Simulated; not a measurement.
Property card for BaO

BaO:
```
BaO
1.0
    0.00000     2.76562     2.76562
    2.76562     0.00000     2.76562
    2.76562     2.76562     0.00000
Ba O
1 1
Cartesian
  0.00000   0.00000   0.00000
  2.76562   2.76562   2.76562
```

Space group Fm-3m (No. 225), rock salt; conventional cell a = b = c = 5.5312 Å, α = β = γ = 90.00°.

Method: plane-wave PAW HSE06. Structure relaxed to zero pressure with the same functional. Other levels are named where they apply.

**Cell and energy**

| Item | Value |
|---|---|
| Volume per atom | 21.15 Å³ |
| Density | 6.02 g/cm³ |

**Electronic structure**

| Quantity | Result |
|---|---|
| Band gap | 3.30 eV (direct) |
| Valence-band maximum | at X |
| Conduction-band minimum | at X (3 equivalent valleys) |
| Gap with spin–orbit coupling | 3.26 eV (at the special points and the edges found without it) |

**Mechanics**

| Item | Value |
|---|---|
| Bulk modulus (Birch–Murnaghan fit) | 75.4 GPa |
| Pressure derivative B′ | 4.6 |

**Charges**

| Property | Result |
|---|---|
| Bader charges | Ba +1.50, O -1.50 e |

Measured values beside these (the calculation is for a static lattice, so differences also hold thermal and zero-point effects unless the basis says static lattice):

```tsv
quantity	measured	HSE06	basis and source
gap (eV)	4.40	3.30 (3.26 with spin–orbit coupling)	temperature not stated; as given in arXiv:2211.14644
a (Å)	5.540	5.531	room temperature; 300 K; as given in Juan A. Santana, Jaron T. Krogel, Paul R. C. Kent et al., The Journal of Chemical Physics (2016), arXiv:1608.06321
B₀ (GPa)	74.1	75.4	room temperature; 300 K; as given in Juan A. Santana, Jaron T. Krogel, Paul R. C. Kent et al., The Journal of Chemical Physics (2016), arXiv:1608.06321
```

The HSE06 relaxation kept the symmetry of its start. The hybrid was solved on a coarse mesh, the path and, where they were found, the r²SCAN edge points; its band edges are the extreme levels among these. Spin–orbit coupling is left out wherever it is not named.

Potentials: the later of the program's two PAW sets.
